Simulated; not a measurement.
# BC+ (singlet): correlated methods under varied settings at distance B1–C2 = 2.417 Å

Aim: run BC+ (singlet) at one geometry under a spread of methods and options, and see what each costs and gives.

Program: an electronic-structure code, Gaussian basis. Level of theory: the settings change from run to run. These are calculated values, not measurements.

18 further runs of the same task are left out: 1 for a known fault of the program, 1 for a mislabelled method, 14 that didn't finish, 2 set aside as unsound or not needed.

**1. The system**

The geometry derives from a PBE0/def2-TZVP stationary point (not a proven minimum). One bond is set to the value named and the two fragments are kept rigid.

2 atoms, charge 1, spin multiplicity 1.

Atoms are counted from 1 here; the program's logs count them from 0.

No contacts short enough for the rule that draws bonds.

**2. CCSDT(Q) on RHF/6-31G***

Contents of in.yaml:

```yaml
crystal:
  periodic: [false, false, false]
  atoms:
    - {symbol: B, position_ang: [0.000000, 0.000000, 0.000000]}
    - {symbol: C, position_ang: [0.000000, 0.000000, 2.417000]}
basis:
  gaussian: {orbitals: "6-31G*"}
total_charge: 1
magnetization: {spin_polarized: false}
correlation: {method: ccsdt_q, electrons: all, diis_vectors: 2}
accuracy: high
scf: {lower_state_search: light}
output: {forces: true}
```

Command:

```bash
> dft run in.yaml --threads 1 --pin off --events-out ev --progress --plain --max-ram 2393MiB
```

Output, shortened:

```text
Functional definition: HF
  name "HF"
  cite "Fock, Z. Phys. 61, 126 (1930) doi:10.1007/BF01340294"
  parent pbe
[...]
540 factors; integrals over basis functions are off by at most 3.3e-9 eV
[...]
mean field -1683.60547368 eV, -61.8713599689 hartree, gradient 1.9e-8 eV, S^2 0.000000; 8 other end points of the search recorded, 0 dependent functions left out; unrestricted orbitals would lower it
[...]
determinant -1683.60547368 eV, -61.8713599689 hartree, with singles and doubles -1688.36098633 eV, -62.0461218354 hartree
determinant -1682.27586934 eV, -61.8224979107 hartree, with singles and doubles -1687.02314505 eV, -61.9969570754 hartree
unrestricted determinant -1684.97184885 eV, -61.9215733304 hartree, S^2 1.1320
reference -1683.60547368 eV, -61.8713599689 hartree; 5, 5 occupied and 25, 25 virtual orbitals, 540 factors
second order -3.23435809 eV of doubles, -0.00000000 eV of singles
cycle   1  -4.02201408 eV  change   -7.9e-1 eV  update   1.0e-1
[...]
cycle  83  -4.85226062 eV  change  -3.1e-10 eV  update  5.1e-10
perturbative correction -0.01664754 eV, -0.0006117859 hartree
[...]
Total energy: -1688.47438184 eV, -62.0502890437 hartree
Atom 0 at     0.000000     0.000000     0.000000 Å, force    -0.000000    -0.000000     0.672696 eV/Å
Atom 1 at     0.000000     0.000000     2.417000 Å, force     0.000000     0.000000    -0.672696 eV/Å
Dipole moment:    -0.000000    -0.000000    -0.258380 e Å
```

It took 38 s on 1 thread of Arm Neoverse V2, shared host; peak memory 0.46 GiB.

From the report: correlation -4.8689 eV; T1 0.021; largest double amplitude 0.16.

**3. MRCISD+Q(relaxed)(2,6)/cc-pVDZ**

Contents of in.yaml:

```yaml
crystal:
  periodic: [false, false, false]
  atoms:
    - {symbol: B, position_ang: [0.000000, 0.000000, 0.000000]}
    - {symbol: C, position_ang: [0.000000, 0.000000, 2.417000]}
basis:
  gaussian: {orbitals: cc-pVDZ}
total_charge: 1
correlation: {method: fic_mrcisd_q_relaxed, electrons: all, active_space: {window: {electrons: 2, orbitals: 6}}}
```

Launched as before.

Output, shortened:

```text
Functional definition: HF
  name "HF"
  cite "Fock, Z. Phys. 61, 126 (1930) doi:10.1007/BF01340294"
  parent pbe
[...]
266 factors; integrals over basis functions are off by at most 1.1e-3 eV
[...]
mean field -1683.77319039 eV, -61.8775234443 hartree, gradient 1.6e-6 eV, S^2 0.000000; 8 other end points of the search recorded, 0 dependent functions left out; unrestricted orbitals would lower it
reference -1683.77319039 eV, -61.8775234443 hartree; 5, 5 occupied and 23, 23 virtual orbitals, 266 factors
state -1685.25079490 eV, -61.9318244086 hartree
contracted CI cycle   1: correlation 0.00000000 eV, 0.0000000000 hartree, residual 1.24e1 eV
contracted CI cycle   2: correlation -2.76945309 eV, -0.1017755237 hartree, residual 3.06e0 eV
contracted CI cycle   3: correlation -2.95935162 eV, -0.1087541660 hartree, residual 1.16e0 eV
contracted CI cycle   4: correlation -2.99024284 eV, -0.1098893975 hartree, residual 5.38e-1 eV
[...]
contracted CI cycle  14: correlation -3.36856957 eV, -0.1237926485 hartree, residual 2.17e-2 eV
contracted CI cycle  15: correlation -3.36858157 eV, -0.1237930893 hartree, residual 1.22e-2 eV
contracted CI cycle  16: correlation -3.36858438 eV, -0.1237931925 hartree, residual 5.18e-3 eV
contracted CI cycle  17: correlation -3.36858488 eV, -0.1237932109 hartree, residual 2.42e-3 eV
contracted CI cycle  18: correlation -3.36858499 eV, -0.1237932150 hartree, residual 1.05e-3 eV
state -1684.84613309 eV, -61.9169533612 hartree; corrected -1688.68776794 eV, -62.0581308381 hartree
state -1684.84613309 eV, -61.9169533612 hartree; corrected -1688.68776794 eV, -62.0581308381 hartree
the orbitals are reached from a further start. From the first start the search ends at -1685.24889605 eV, -61.9317546273 hartree
WARN: the results are in doubt because another end's mean lies 0.405 eV lower, and its corrected mean 0.110 eV higher
Total energy: -1688.68776794 eV, -62.0581308381 hartree
In doubt: another end's mean lies 0.405 eV lower, and its corrected mean 0.110 eV higher
```

It took 2.1 s on 1 thread of Arm Neoverse V2, shared host.

From the report: 18 determinants; active occupations 1.93, 0.03, 0.03, 0.02, 0.00, 0.00. The program marks this result as in doubt; its last lines say why.

**4. CCSD on RHF/6-31G**

Contents of in.yaml:

```yaml
crystal:
  periodic: [false, false, false]
  atoms:
    - {symbol: B, position_ang: [0.000000, 0.000000, 0.000000]}
    - {symbol: C, position_ang: [0.000000, 0.000000, 2.417000]}
basis:
  gaussian: {orbitals: 6-31G}
total_charge: 1
magnetization: {spin_polarized: false}
correlation: {method: ccsd, electrons: valence}
```

The command is unchanged.

Output, shortened:

```text
Functional definition: HF
  name "HF"
  cite "Fock, Z. Phys. 61, 126 (1930) doi:10.1007/BF01340294"
  parent pbe
[...]
253 factors; integrals over basis functions are off by at most 1.1e-4 eV
[...]
mean field -1683.47350032 eV, -61.8665100376 hartree, gradient 7.5e-6 eV, S^2 0.000000; 8 other end points of the search recorded, 0 dependent functions left out; unrestricted orbitals would lower it
[...]
determinant -1683.47350032 eV, -61.8665100376 hartree, with singles and doubles -1686.97882294 eV, -61.9953282677 hartree
determinant -1682.23649225 eV, -61.8210508295 hartree, with singles and doubles -1685.78269019 eV, -61.9513711999 hartree
unrestricted determinant -1684.72612643 eV, -61.9125431979 hartree, S^2 1.1236
2 core orbitals not correlated: weight in the atoms' cores, before any rotation towards them, 1.000 or more for the frozen orbitals, at most 0.000 for the correlated occupied ones
reference -1683.47350032 eV, -61.8665100376 hartree; 3, 3 occupied and 13, 13 virtual orbitals, 253 factors
second order -2.07483878 eV of doubles, -0.00000000 eV of singles
cycle   1  -3.50435526 eV  change    9.7e-4 eV  update   4.0e-3
[...]
cycle  11  -3.50817854 eV  change   -7.4e-6 eV  update   4.6e-6
Total energy: -1686.98167886 eV, -61.9954332210 hartree
```

It took 0.39 s on 1 thread of Arm Neoverse V2, shared host.

From the report: correlation -3.5082 eV; T1 0.025; largest double amplitude 0.15.

**5. CCSDT(Q)/B on UHF/def2-SVP**

Contents of in.yaml:

```yaml
crystal:
  periodic: [false, false, false]
  atoms:
    - {symbol: B, position_ang: [0.000000, 0.000000, 0.000000]}
    - {symbol: C, position_ang: [0.000000, 0.000000, 2.417000]}
basis:
  gaussian: {orbitals: def2-SVP}
total_charge: 1
magnetization: {spin_polarized: true, initial_magnetization: 0}
correlation: {method: ccsdt_q_b, electrons: outside_noble_gas}
output: {forces: true}
```

Launched as before.

Output, shortened:

```text
Functional definition: HF
  name "HF"
  cite "Fock, Z. Phys. 61, 126 (1930) doi:10.1007/BF01340294"
  parent pbe
[...]
486 factors; integrals over basis functions are off by at most 9.4e-8 eV
[...]
mean field -1683.09153340 eV, -61.8524730120 hartree, gradient 1.5e-6 eV, S^2 1.147657; 36 other end points of the search recorded, 0 dependent functions left out
determinant -1683.09153340 eV, -61.8524730120 hartree, with singles and doubles -1686.68640066 eV, -61.9845819472 hartree
determinant -1682.09048599 eV, -61.8156851983 hartree, with singles and doubles -1685.94894963 eV, -61.9574811216 hartree
determinant -1682.09028189 eV, -61.8156776978 hartree, with singles and doubles -1685.95839205 eV, -61.9578281243 hartree
determinant -1681.74302176 eV, -61.8029161233 hartree, with singles and doubles -1686.13662677 eV, -61.9643781293 hartree
[...]
2 core orbitals not correlated: weight in the atoms' cores, before any rotation towards them, 1.000 or more for the frozen orbitals, at most 0.000 for the correlated occupied ones
reference -1683.09153340 eV, -61.8524730120 hartree; 3, 3 occupied and 23, 23 virtual orbitals, 486 factors
second order -2.20332408 eV of doubles, -0.00000000 eV of singles
cycle   1  -2.87652667 eV  change   -6.7e-1 eV  update   9.2e-2
[...]
cycle  35  -4.06900558 eV  change    8.4e-9 eV  update   1.0e-7
perturbative correction -0.06999186 eV, -0.0025721533 hartree
WARN: the results are in doubt because among natural orbitals full CI differs from the method by +1.113 eV
[...]
Total energy: -1687.23053083 eV, -62.0045783622 hartree
Atom 0 at     0.000000     0.000000     0.000000 Å, force     0.000000     0.000000     0.835518 eV/Å
Atom 1 at     0.000000     0.000000     2.417000 Å, force     0.000000    -0.000000    -0.835517 eV/Å
Dipole moment:     0.000000    -0.000000    -0.615614 e Å
In doubt: among natural orbitals full CI differs from the method by +1.113 eV
```

It took 21 s on 1 thread of Arm Neoverse V2, shared host; peak memory 0.29 GiB.

From the report: ⟨S²⟩ of the determinant 1.148 (pure singlet: 0.00); correlation -4.1390 eV; T1 0.053; largest double amplitude 0.61. The determinant is far from a pure spin state, so its energy mixes those of several spin states (harmless only where they are near-degenerate, as at dissociation). The program marks this result as in doubt; its last lines say why.

**6. CCSDT(Q) on UHF/6-31G***

Contents of in.yaml:

```yaml
crystal:
  periodic: [false, false, false]
  atoms:
    - {symbol: B, position_ang: [0.000000, 0.000000, 0.000000]}
    - {symbol: C, position_ang: [0.000000, 0.000000, 2.417000]}
basis:
  gaussian: {orbitals: "6-31G*"}
total_charge: 1
magnetization: {spin_polarized: true, initial_magnetization: 0}
correlation: {method: ccsdt_q, electrons: all}
accuracy: high
output: {forces: true}
```

Launched as before.

Output, shortened:

```text
Functional definition: HF
  name "HF"
  cite "Fock, Z. Phys. 61, 126 (1930) doi:10.1007/BF01340294"
  parent pbe
[...]
540 factors; integrals over basis functions are off by at most 3.3e-9 eV
[...]
mean field -1684.97184885 eV, -61.9215733304 hartree, gradient 7.0e-9 eV, S^2 1.132046; 30 other end points of the search recorded, 0 dependent functions left out
determinant -1684.97184885 eV, -61.9215733304 hartree, with singles and doubles -1688.79611604 eV, -62.0621125574 hartree
determinant -1683.95901390 eV, -61.8843523325 hartree, with singles and doubles -1688.02734213 eV, -62.0338606371 hartree
determinant -1683.63123411 eV, -61.8723066472 hartree, with singles and doubles -1688.28329626 eV, -62.0432667779 hartree
determinant -1683.60612464 eV, -61.8713838913 hartree, with singles and doubles -1688.29170397 eV, -62.0435757556 hartree
determinant -1683.60547368 eV, -61.8713599689 hartree, with singles and doubles -1688.29284184 eV, -62.0436175718 hartree
[...]
determinant -1683.60547368 eV, -61.8713599689 hartree, with singles and doubles -1688.30039996 eV, -62.0438953275 hartree
reference -1684.97184885 eV, -61.9215733304 hartree; 5, 5 occupied and 25, 25 virtual orbitals, 540 factors
second order -2.49019129 eV of doubles, -0.00000000 eV of singles
cycle   1  -3.14863353 eV  change   -6.6e-1 eV  update   8.9e-2
[...]
cycle  54  -4.30692396 eV  change   2.6e-10 eV  update  8.2e-11
perturbative correction -0.07155817 eV, -0.0026297143 hartree
WARN: in the space of 8 natural orbitals, full CI finds another state of this spin 0.085 eV below this run's state, or below the method's energy where it doesn't find this run's state
WARN: the results are in doubt because among natural orbitals full CI differs from the method by +1.145 eV
[...]
Total energy: -1689.35033098 eV, -62.0824795808 hartree
Atom 0 at     0.000000     0.000000     0.000000 Å, force    -0.000000    -0.000000     0.779964 eV/Å
Atom 1 at     0.000000     0.000000     2.417000 Å, force     0.000000     0.000000    -0.779964 eV/Å
Dipole moment:    -0.000000     0.000000    -0.612408 e Å
In doubt: among natural orbitals full CI differs from the method by +1.145 eV
```

Run time: 2 min. Hardware: 1 thread of Arm Neoverse V2, shared host; peak memory 1.6 GiB.

From the report: ⟨S²⟩ of the determinant 1.132 (pure singlet: 0.00); correlation -4.3785 eV; T1 0.038; largest double amplitude 0.64. The determinant is far from a pure spin state, so its energy mixes those of several spin states (harmless only where they are near-degenerate, as at dissociation). Mind the lines of doubt at the end of the log.

**7. All runs side by side**

 † marks a result that the program doubts.

```
                           level         correlated  functions  energy (eV)    time
          CCSDT(Q) on RHF/6-31G*                all         30   -1688.4744    38 s
MRCISD+Q(relaxed)(2,6)/cc-pVDZ †                all         28   -1688.6878   2.1 s
               CCSD on RHF/6-31G            valence         18   -1686.9817  0.39 s
    CCSDT(Q)/B on UHF/def2-SVP †  outside noble gas         28   -1687.2305    21 s
        CCSDT(Q) on UHF/6-31G* †                all         30   -1689.3503   2 min
```

**8. What came out**

| quantity | value |
| --- | --- |
| runs | 5 |
| quickest | CCSD on RHF/6-31G, 0.39 s |
| slowest | CCSDT(Q) on UHF/6-31G* †, 2 min |

What this shows: Total energies in different bases, with other cores or another treatment of relativity can't be set against each other. CCSDT(Q) on UHF/6-31G* † took 303 times as long as CCSD on RHF/6-31G; the jobs differ in more than the method.
